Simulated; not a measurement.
Relaxed bulk Ta3Ru:

```cif
data_structure
_symmetry_space_group_name_H-M 'Fm-3m'
_symmetry_Int_Tables_number 225
_cell_length_a 6.3923
_cell_length_b 6.3923
_cell_length_c 6.3923
_cell_angle_alpha 90.000
_cell_angle_beta 90.000
_cell_angle_gamma 90.000
_cell_volume 261.20
loop_
_atom_site_label
_atom_site_type_symbol
_atom_site_symmetry_multiplicity
_atom_site_Wyckoff_symbol
_atom_site_fract_x
_atom_site_fract_y
_atom_site_fract_z
_atom_site_occupancy
Ta1 Ta 8 c 0.25000 0.75000 0.75000 1
Ta2 Ta 4 b 0.50000 0.00000 0.00000 1
Ru1 Ru 4 a 0.00000 0.00000 0.00000 1
```

Miller indices refer to the conventional cell of Fm-3m (No. 225), a = 6.392 Å, b = 6.392 Å, c = 6.392 Å, α = 90.00°, β = 90.00°, γ = 90.00°.

Consider the (111) slab of 11 planes, 9.2 Å thick with 15 Å of vacuum as cut; outer planes Ta (top) and Ta (bottom), all atoms relaxed.

Method: DFT PBEsol, scalar-relativistic, plane waves, PAW. Settings: cutoff 420 eV, Γ-centred mesh 9×9×1 on the computed 11-atom cell, Gaussian smearing of 0.10 eV; no spin polarisation. The cell repeats along c with a dipole correction in the vacuum.

The slab isn't stoichiometric (Ta9Ru2), so its surface energy depends on the chemical potentials; it is given with the excess atoms taken from the element's standard state, a limit at which the compound may itself be unstable, so the figure can be too low.

Q: Give the surface energy with the excess atoms taken from the elements.

A: 3.16 J/m².

Q: Estimate the work function.

A: 3.86 eV.

Q: The top two planes lie 0.923 Å apart in the bulk. How does relaxation change this?

A: The spacing becomes 0.676 Å (-26.8 %).

Spin-orbit coupling is left out, which matters for the bands of heavy elements.

Time and hardware: 6 of the runs behind this took 4.1 s to 5.9 min of wall time each (median 18 s), on 1 to 4 threads of Intel Xeon Platinum 8488C (Sapphire Rapids) or virtual AMD Turin (Zen 5), where recorded. For example: PBEsol cell relaxation (4 atoms), 30 s on one thread; PBEsol single point (2 runs, 4 to 11 atoms), 5.7 to 82 s each on one thread; PBEsol relaxation (11 atoms), 5.9 min on one thread. This isn't a like-for-like benchmark. Some hosts were shared, so the times are rough. The program was a development build.
